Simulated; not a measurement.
**Question.** ZrSiTe in space group P4/nmm (No. 129; Zr on 2c, Te on 2c, Si on 2b) is relaxed with PBE in a plane-wave PAW code. What lattice parameters of the conventional cell result?

**Answer.** a = 3.688 Å, c = 10.170 Å.

**Question.** Give the free coordinates with the occupied sites.

**Answer.** In one choice of origin and axes:

```
atom  site  symmetry       x       y       z
----  ----  --------  ------  ------  ------
Zr      2c       4mm  0.0000  0.5000  0.2899
Te      2c       4mm  0.5000  0.0000  0.1552
Si      2b      -4m2  0.5000  0.5000  0.5000
```

**Question.** Is it a metal or does it have a gap at this level?

**Answer.** No gap at this level.

The measured cell (COD 2009556, doi:10.1107/S0108270193008303; 295 K, pressure taken as ambient) has 21.66 Å³ per atom; the computed volume differs by 6.4 %, which includes thermal expansion and zero-point motion, and at this size may mean another phase or pressure.

A phase with this formula and space group has been measured at room temperature (as given in COD 2009556: Acta Crystallographica Section C 50, 346 (1994)). The PBE relaxation kept the symmetry of its start; whether a distortion lowers the energy is not shown. The run is not spin-polarised. A crystal of weakly bound layers computed without a dispersion correction: the cell and the soft elastic constants depend strongly on that. Scalar-relativistic: spin–orbit coupling is off unless named, which matters more the heavier the elements.

Potentials: the later of the program's two PAW sets.
